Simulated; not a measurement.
**Property card for TiOs**

TiOs:
```cif
data_OsTi
_chemical_formula_sum 'Ti1 Os1'
_space_group_name_H-M_alt 'Pm-3m'
_space_group_IT_number 221
_space_group_name_Hall '-P 4 2 3'
_cell_length_a 3.06169
_cell_length_b 3.06169
_cell_length_c 3.06169
_cell_angle_alpha 90.000
_cell_angle_beta 90.000
_cell_angle_gamma 90.000
loop_
_atom_site_label
_atom_site_type_symbol
_atom_site_symmetry_multiplicity
_atom_site_Wyckoff_symbol
_atom_site_fract_x
_atom_site_fract_y
_atom_site_fract_z
_atom_site_occupancy
Ti1 Ti 1 b 0.50000 0.50000 0.50000 1
Os1 Os 1 a 0.00000 0.00000 0.00000 1
```

Space group Pm-3m (No. 221), CsCl type; conventional cell a = 3.0617 Å, b = 3.0617 Å, c = 3.0617 Å, α = 90.00°, β = 90.00°, γ = 90.00°.

Method: PBEsol in a plane-wave PAW code. Geometry: relaxed at this level of theory. Other levels are named where they apply.

Cell and energy:

```yaml
volume_per_atom: 14.35 Å³
density: 13.78 g/cm³
Formation energy from the elements (no fitted shifts): -0.70 eV/atom
```

Electronic structure:

```yaml
electronic_character: metallic (no gap)
Density of states at the Fermi level: 0.19 states/eV per atom (mean over ±0.08 eV)
Gap with spin–orbit coupling: none (metallic)
```

Mechanics:

```yaml
Bulk modulus (Birch–Murnaghan fit): 266 GPa
Pressure derivative B′: 4.3
Elastic constants (relaxed ions, GPa): C11 = 494, C12 = 153, C44 = 127
mechanical_stability: stable (all eigenvalues of C positive)
hill_bulk_and_shear_moduli: 267 and 143 GPa
Young's modulus: 363 GPa
Poisson's ratio: 0.27
debye_temperature_from_the_elastic_constants: 439 K
```

Phonons:

```yaml
highest_zone_centre_frequency: 235 cm^-1
zone_centre_stability: no imaginary mode at Γ
```

Measured values beside these (the calculation is for a static lattice, so differences also hold thermal and zero-point effects unless the basis says static lattice):

| quantity | measured | PBEsol | basis and source |
|---|---|---|---|
| ΔH_f (eV/atom) | -0.71 | -0.70 | room temperature; 298 K; as given in Amanda Wang, Ryan Kingsbury, Matthew McDermott et al., Scientific Reports (2021), doi:10.1038/s41598-021-94550-5 |

The workflow started from a Materials Project entry (that database holds measured and hypothetical structures alike); the Crystallography Open Database files this formula in space group No. 221, but the cells were not matched. Whether it is the stable phase at ambient conditions was not checked. The PBEsol relaxation kept the symmetry of its start. The run is not spin-polarised. As this level gives no gap, shear constants depend on the k-mesh and smearing (Fermi–Dirac, 0.1 eV here). As this level gives no gap, phonon frequencies hold no LO–TO term and depend on the k-mesh and smearing (Fermi–Dirac, 0.1 eV here). The references are the lowest solids computed at this level, not always the standard phases. Scalar-relativistic: spin–orbit coupling is off unless named, which matters more the heavier the elements.

Potentials: the later of the program's two PAW sets.
